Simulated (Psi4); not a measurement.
# CAM-B3LYP/aug-cc-pVDZ run of SiH3Cl (chlorosilane)

What is the energy change on altering one bond length of SiH3Cl (chlorosilane) at CAM-B3LYP/aug-cc-pVDZ? 

The results are computed with Psi4 1.11.

2 further runs of the same task are left out: 1 that didn't finish, 1 set aside as unsound or not needed.

**Measured values to compare with.**

From NIST CCCBDB, for the gas: dipole moment 1.31 D.

The runs below are set against these values where they give the same quantity.

## (1) Starting point

SiH3Cl has 5 atoms, charge 0, and is taken as a singlet. SMILES: `[SiH3]Cl`. The coordinates come from a PBE0-D4/def2-TZVP relaxation.

Bond lengths: Si1–Cl2 2.054 Å, Si1–H3 1.481 Å, Si1–H4 1.481 Å, Si1–H5 1.481 Å. Angles: Cl2–Si1–H3 108.5°, Cl2–Si1–H4 108.5°, Cl2–Si1–H5 108.5°, H3–Si1–H4 110.4°, H3–Si1–H5 110.4°, H4–Si1–H5 110.4°.

## (2) A single-point energy at CAM-B3LYP/aug-cc-pVDZ

File run.py:

```python
import psi4

psi4.set_memory('1600 MB')
psi4.set_num_threads(1)
psi4.set_output_file('clh3si.out', False)

molecule = psi4.geometry("""
0 1
Si
Cl 1 2.053528
H 1 1.480811 2 108.52006
H 1 1.480713 3 110.40053 2 118.82183
H 1 1.480741 4 110.40279 3 -122.35535
units angstrom
symmetry c1
""")

psi4.set_options({
    'basis': 'aug-cc-pVDZ',
    'puream': True,
    'e_convergence': 1e-09,
    'd_convergence': 1e-08,
    'scf_type': 'pk',
    'dft_radial_points': 99,
    'dft_spherical_points': 590,
})

e_tot, wfn = psi4.energy("cam-b3lyp", molecule=molecule, return_wfn=True)
psi4.oeprop(wfn, "WIBERG_LOWDIN_INDICES", "MAYER_INDICES", "DIPOLE")
print('E =', round(e_tot, 9))
for k, v in sorted(psi4.core.scalar_variables().items()):
    print(f'{k:45s} {v:18.10f}')
```

Run with:

```bash
$ python run.py
```

clh3si.out:

```text
[...]
  Running in c1 symmetry.
[...]
  Nuclear repulsion =   86.337215321906783
[...]
  Multiplicity = 1
[...]
  Nalpha       = 17
  Nbeta        = 17
[...]
    Number of basis functions: 81
[...]
   @RKS iter   1:  -751.52810140308088   -3.03943e-01   2.16793e-03 DIIS/ADIIS
[...]
   @RKS iter   9:  -751.54833602658198   -1.28466e-11   5.39846e-09 DIIS
[...]
    Orbital Energies [Eh]
    ---------------------
    Doubly Occupied:
       1A   -101.613576     2A    -66.263400     3A     -9.533851
       4A     -7.294920     5A     -7.288655     6A     -7.288655
       7A     -5.407144     8A     -3.768448     9A     -3.764688
      10A     -3.764688    11A     -0.916295    12A     -0.632458
      13A     -0.459687    14A     -0.454489    15A     -0.454481
      16A     -0.381712    17A     -0.381706
[...]
  @RKS Final Energy:  -751.54833602658198
   => Energetics <=
    Nuclear Repulsion Energy =             86.3372153219067826
    One-Electron Energy =               -1209.9774645336212870
    Two-Electron Energy =                 410.3707990869838227
    DFT Exchange-Correlation Energy =     -38.2788859018513890
    Empirical Dispersion Energy =           0.0000000000000000
    VV10 Nonlocal Energy =                  0.0000000000000000
    Total Energy =                       -751.5483360265819783
[...]
 Multipole Moments:
 ------------------------------------------------------------------------------------
     Multipole            Electronic (a.u.)      Nuclear  (a.u.)        Total (a.u.)
 ------------------------------------------------------------------------------------
 L = 1.  Multiply by 2.5417464519 to convert [e a0] to [Debye]
 Dipole X            :          0.0000009           -0.0000018           -0.0000010
 Dipole Y            :         -0.0002483            0.0001725           -0.0000758
 Dipole Z            :          4.6820927           -5.2501854           -0.5680927
 Magnitude           :                                                    0.5680927
[...]
```

On the terminal:

```text
E = -751.548336027
CURRENT ENERGY                                   -751.5483360266
CURRENT REFERENCE ENERGY                         -751.5483360266
DD SOLVATION ENERGY                                 0.0000000000
DFT FUNCTIONAL TOTAL ENERGY                      -751.5483360266
DFT TOTAL ENERGY                                 -751.5483360266
DFT VV10 ENERGY                                     0.0000000000
DFT XC ENERGY                                     -38.2788859019
GRID ELECTRONS ALPHA                               17.0000001014
GRID ELECTRONS BETA                                17.0000001014
GRID ELECTRONS TOTAL                               34.0000002027
NUCLEAR REPULSION ENERGY                           86.3372153219
ONE-ELECTRON ENERGY                             -1209.9774645336
PCM POLARIZATION ENERGY                             0.0000000000
PE ENERGY                                           0.0000000000
SCF ITERATION ENERGY                             -751.5483360266
SCF ITERATIONS                                      9.0000000000
SCF TOTAL ENERGY                                 -751.5483360266
TWO-ELECTRON ENERGY                               410.3707990870
XC GRID RADIAL POINTS                              99.0000000000
XC GRID SPHERICAL POINTS                          590.0000000000
XC GRID TOTAL POINTS                           282717.0000000000
```

Wall time 11 s (1 thread of Intel Xeon 6975P-C (Granite Rapids), shared host); peak memory 1.1 GiB.

## (3) The distorted shape: energy and gradient at CAM-B3LYP/aug-cc-pVDZ

File run.py:

```python
import numpy as np
from ase.calculators.psi4 import Psi4
from ase import Atoms

mol = Atoms(['Si', 'Cl', 'H', 'H', 'H'], positions=[
    [-0.017442, -1.753530, 0.057658],
    [1.932858, -2.285630, 0.418458],
    [-0.856342, -2.260430, 1.167658],
    [-0.440142, -2.357830, -1.226342],
    [-0.190800, 1.495400, -0.104700],
])
calc = Psi4(atoms=mol, method='cam-b3lyp', basis='aug-cc-pVDZ', memory='1600MB', num_threads=1, charge=0, multiplicity=1, label='psi4-calc')
calc.psi4.set_options({'puream': True, 'e_convergence': 1e-09, 'd_convergence': 1e-08, 'scf_type': 'pk', 'dft_radial_points': 99, 'dft_spherical_points': 590})
mol.calc = calc

forces = mol.get_forces()
print(f'energy: {mol.get_potential_energy():.6f} eV')
print('forces / eV A^-1')
print(np.round(forces, 5))
```

Run with:

```bash
$ python run.py
```

psi4-calc.dat:

```text
[...]
  Running in c1 symmetry.
[...]
  Nuclear repulsion =   82.380996144496038
[...]
  Multiplicity = 1
[...]
  Nalpha       = 17
  Nbeta        = 17
[...]
    Number of basis functions: 81
[...]
   @RKS iter   1:  -751.32920041617865   -3.23216e-01   2.59956e-03 DIIS/ADIIS
[...]
   @RKS iter  11:  -751.37554621387403   -4.20641e-12   4.34493e-09 DIIS
[...]
    Orbital Energies [Eh]
    ---------------------
    Doubly Occupied:
       1A   -101.644170     2A    -66.320710     3A     -9.563637
       4A     -7.324831     5A     -7.318875     6A     -7.318040
       7A     -5.458427     8A     -3.819709     9A     -3.817654
      10A     -3.814920    11A     -0.942416    12A     -0.640635
      13A     -0.485279    14A     -0.481415    15A     -0.435141
      16A     -0.407011    17A     -0.286159
[...]
  @RKS Final Energy:  -751.37554621387403
   => Energetics <=
    Nuclear Repulsion Energy =             82.3809961444960379
    One-Electron Energy =               -1200.9864158224206676
    Two-Electron Energy =                 405.3709259390254829
    DFT Exchange-Correlation Energy =     -38.1410524749749555
    Empirical Dispersion Energy =           0.0000000000000000
    VV10 Nonlocal Energy =                  0.0000000000000000
    Total Energy =                       -751.3755462138740313
[...]
 Multipole Moments:
 ------------------------------------------------------------------------------------
     Multipole            Electronic (a.u.)      Nuclear  (a.u.)        Total (a.u.)
 ------------------------------------------------------------------------------------
 L = 1.  Multiply by 2.5417464519 to convert [e a0] to [Debye]
 Dipole X            :          4.7675467           -5.0721876           -0.3046409
 Dipole Y            :         -3.9609133            2.9696938           -0.9912195
 Dipole Z            :          0.9900361           -1.0027239           -0.0126878
 Magnitude           :                                                    1.0370550
[...]
  -Total Gradient:
     Atom            X                  Y                   Z
    ------   -----------------  -----------------  -----------------
       1        0.004662558468    -0.023097312728     0.001716350937
       2       -0.004532837749    -0.001446014053    -0.000726532631
       3        0.001228516357    -0.005160962856    -0.003378723314
       4       -0.000046413679    -0.004845694107     0.004022827074
       5       -0.001311542663     0.034555533508    -0.001634099530
[...]
```

The script printed:

```text
energy: -20445.970037 eV
forces / eV A^-1
[[-0.23976  1.18771 -0.08826]
 [ 0.23309  0.07436  0.03736]
 [-0.06317  0.26539  0.17374]
 [ 0.00239  0.24918 -0.20686]
 [ 0.06744 -1.77692  0.08403]]
```

Run time: 24 s. Hardware: 1 thread of Intel Xeon 6975P-C (Granite Rapids), shared host; peak memory 1.1 GiB.

## (4) What came out

At CAM-B3LYP/aug-cc-pVDZ:

| quantity | value |
| --- | --- |
| first shape: total energy | -751.54834 Eh |
| first shape: dipole moment | 1.44 D |
| first shape: HOMO energy | -10.39 eV |
| first shape: LUMO energy | 0.28 eV |
| first shape: HOMO–LUMO gap | 10.67 eV |
| distorted shape: total energy | -751.37555 Eh |
| distorted shape: dipole moment | 2.64 D |
| distorted shape: HOMO energy | -7.79 eV |
| distorted shape: LUMO energy | -3.17 eV |
| distorted shape: HOMO–LUMO gap | 4.61 eV |
| distorted shape: largest force on an atom | 1.780 eV/Å |
| energy change with the Si1–H5 bond stretched from 1.481 to 3.258 Å | 4.702 eV |

What this shows: With the Si1–H5 bond stretched from 1.481 to 3.258 Å the energy rises by 4.70 eV (454 kJ/mol). The first shape isn't relaxed at this level, so the change isn't measured from a minimum. A restricted reference can't describe the breaking bond well at this length. Experiment gives 1.31 D for the dipole moment (NIST CCCBDB), so the computed value is 0.13 D (10 %) too high.
